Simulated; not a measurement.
InSb (zinc blende): measured values beside static-lattice DFT from the program (plane waves, PAW), each functional on its own relaxed cell.

Basis and source of the measured values:
- a, V: static lattice; 0 K; static lattice: zero-point anharmonic expansion removed; as given in Daniel Mejia-Rodriguez, S. B. Trickey, Physical review. B. (2018), arXiv:1807.09216
- B₀: static lattice; 0 K; 0 K value with the zero-point phonon effect removed; as given in Daniel Mejia-Rodriguez, S. B. Trickey, Physical review. B. (2018), arXiv:1807.09216
- gap: E0, Γ; static lattice; as given in arXiv:2302.06325
- G_Hill: temperature not stated; as given in Cormac Toher, Corey Oses, Jose J. Plata et al., Physical Review Materials (2017), arXiv:1611.05714
- C11, C12, C44: 0 K or low temperature; as given in J. Buckeridge, T. D. Veal, C. R. A. Catlow et al., Physical review. B. (2019), arXiv:1907.13063
- ω_TO: room temperature; as given in arXiv:1704.04770
- ΔH_f: room temperature; 298 K; as given in Yubo Zhang, Daniil A. Kitchaev, Julia Yang et al., npj Computational Materials (2018), doi:10.1038/s41524-018-0065-z

```
quantity        measured    LDA    PBE      PBEsol  r²SCAN
--------------  --------  -----  -----  ----------  ------
a (Å)              6.468  6.450  6.635  (withheld)   6.556
V (Å³/atom)        33.82  33.54  36.51  (withheld)   35.22
B₀ (GPa)            46.1   46.4   36.7  (withheld)    43.5
gap (eV)            0.26   0.00   0.00  (withheld)    0.00
G_Hill (GPa)        22.1   22.1   19.4  (withheld)    22.6
C11 (GPa)           69.2   66.0   54.2  (withheld)    63.7
C12 (GPa)           37.9   36.6   27.9  (withheld)    33.5
C44 (GPa)           31.3   29.1   25.3  (withheld)    29.6
ω_TO (cm⁻¹)          180    178    164           –     174
ΔH_f (eV/atom)     -0.16  -0.09  -0.13  (withheld)   -0.25
```

What belongs in the gaps?


- a (Å), PBEsol: 6.519
- V (Å³/atom), PBEsol: 34.63
- B₀ (GPa), PBEsol: 42.7
- gap (eV), PBEsol: 0.00
- G_Hill (GPa), PBEsol: 20.7
- C11 (GPa), PBEsol: 61.2
- C12 (GPa), PBEsol: 33.5
- C44 (GPa), PBEsol: 27.2
- ΔH_f (eV/atom), PBEsol: -0.08

Errors where the measurement is reduced to the static lattice: a: LDA -0.3 %, PBE 2.6 %, PBEsol 0.8 %, r²SCAN 1.4 %; V: LDA -0.8 %, PBE 7.9 %, PBEsol 2.4 %, r²SCAN 4.1 %; B₀: LDA 0.7 %, PBE -20.4 %, PBEsol -7.4 %, r²SCAN -5.7 %; gap: LDA -100.0 %, PBE -100.0 %, PBEsol -100.0 %, r²SCAN -100.0 %.

Where the basis is not the static lattice, differences also hold thermal and zero-point effects, which the calculations leave out.

All cells were relaxed under the symmetry of their starts (and spin orders); stability against distortions was not tested throughout. Scalar-relativistic: spin–orbit coupling is off unless named, which matters more the heavier the elements.

Potentials: the later of the program's two PAW sets.

The program is a plane-wave DFT code.

Formation energies count from the lowest solids of the elements computed at the same level, not from gases.
